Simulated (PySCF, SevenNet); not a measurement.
For zinc-blende GaP, the machine-learned potential SevenNet-l3i5 (trained on PBE and PBE+U data) gives:

```
Quantity                Value
-------------------  --------
lattice parameter a   5.505 Å
bulk modulus         72.5 GPa
```

**Question.** What does Hartree–Fock (PySCF, GTH pseudopotentials, Gaussian basis) give for the same quantities?

**Answer.** 
- lattice constant a: 5.544 Å (goes up by 0.7 %)
- bulk modulus: 94.0 GPa (rises by 30 %)

For comparison: lattice constant a 5.439 Å (measured, static lattice: zero-point anharmonic expansion removed; as tabulated in Mejia-Rodriguez and Trickey (2018), arXiv:1807.09216); bulk modulus 89.6 GPa (measured, 0 K value with the zero-point phonon effect removed; as tabulated in Mejia-Rodriguez and Trickey (2018), arXiv:1807.09216).

Changes are worked out from the printed values.

Unless a cell is named, each level is at its own relaxed cell (SevenNet-l3i5 20.86, Hartree–Fock 21.30 Å³/atom).
